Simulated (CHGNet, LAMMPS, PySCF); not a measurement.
## Ladder of methods for the equilibrium lattice constant a of rock-salt MgO

Reference value: 4.189 Å (measured, static lattice: zero-point anharmonic expansion removed; as tabulated in Mejia-Rodriguez and Trickey (2018), arXiv:1807.09216).

**Question.** What do ionic model bush1994, ionic model lewis1985c, ionic model pedone2006, CHGNet 0.3.0, PBE, PBE0, Hartree–Fock, MP2, CCSD, CCSD(T) give, and how far is each from the reference?

**Answer.** 
| level (code) | value (Å) | error (%) |
|---|---|---|
| ionic model bush1994 (shell model, LAMMPS) | 4.206 | +0.41 |
| ionic model lewis1985c (shell model, LAMMPS) | 4.198 | +0.21 |
| ionic model pedone2006 (rigid ions, LAMMPS) | 4.240 | +1.22 |
| CHGNet 0.3.0 | 4.257 | +1.62 |
| PBE (PySCF) | 4.257 ± 0.02 | +1.62 |
| PBE0 (PySCF) | 4.204 ± 0.02 | +0.36 |
| Hartree–Fock (PySCF) | 4.182 ± 0.02 | -0.17 |
| MP2 (PySCF) | 4.247 ± 0.02 | +1.38 |
| CCSD (PySCF) | 4.226 ± 0.02 | +0.88 |
| CCSD(T) (PySCF) | 4.236 ± 0.02 | +1.12 |

Leaving aside ionic model bush1994 (such potentials are often fitted to it), ionic model lewis1985c (such potentials are often fitted to it), ionic model pedone2006 (such potentials are often fitted to it): By the central values, Hartree–Fock (-0.17 %) and PBE0 (+0.36 %) lie nearest, and PBE and CHGNet 0.3.0 (both +1.62 %) farthest. The bars of 0.02 Å are too wide to settle either place: MP2 (+1.38 %), for one, could be as far off as PBE.

A ± on a computed value is a rough bar: the spread of its extrapolation, a floor set from checks against published values, or a statistical error. MP2, CCSD and CCSD(T) leave the 2s and 2p shells of Mg uncorrelated, which the bars don't cover, so their differences from the reference aren't those of the methods alone.

Empirical potentials (ionic model bush1994, ionic model lewis1985c, ionic model pedone2006) are fitted to chosen data: where that held the value shown, agreement is built in, and what lay outside the fit can be far off. Machine-learned potentials (CHGNet 0.3.0) are trained on DFT data: a solid inside that data is no test of them.

Differences are worked out from the printed values.
